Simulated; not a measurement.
Bi2Te3 in space group R-3m (No. 166; Bi on 6c, Te on 6c, Te on 3a) is relaxed with plane-wave PAW r²SCAN+D4. What lattice parameters of the conventional cell result?

a = 4.402 Å, c = 31.602 Å.

Give the free coordinates with the occupied sites.

In one choice of origin and axes:

```tsv
atom	site	symmetry	x	y	z
Bi	6c	3m	0.0000	0.0000	0.3980
Te	6c	3m	0.0000	0.0000	0.2146
Te	3a	-3m	0.0000	0.0000	0.0000
```

Is it a metal or does it have a gap at this level?

A gap of 0.74 eV, direct.

Measured, for comparison: a (Å) 4.386 [temperature not stated; as given in Xin Luo, Michael B. Sullivan, Su Ying Quek, Physical Review B (2012), arXiv:1308.1523] against 4.402; c (Å) 30.497 [temperature not stated; as given in Xin Luo, Michael B. Sullivan, Su Ying Quek, Physical Review B (2012), arXiv:1308.1523] against 31.602. The calculation is for a static lattice.

The r²SCAN+D4 relaxation kept the symmetry of its start. Spin–orbit coupling is left out wherever it is not named.

Potentials: the earlier of the program's two PAW sets. The files were generated under PBE; for other functionals the program regenerates the frozen cores, and for LDA and PBEsol the local potential too.
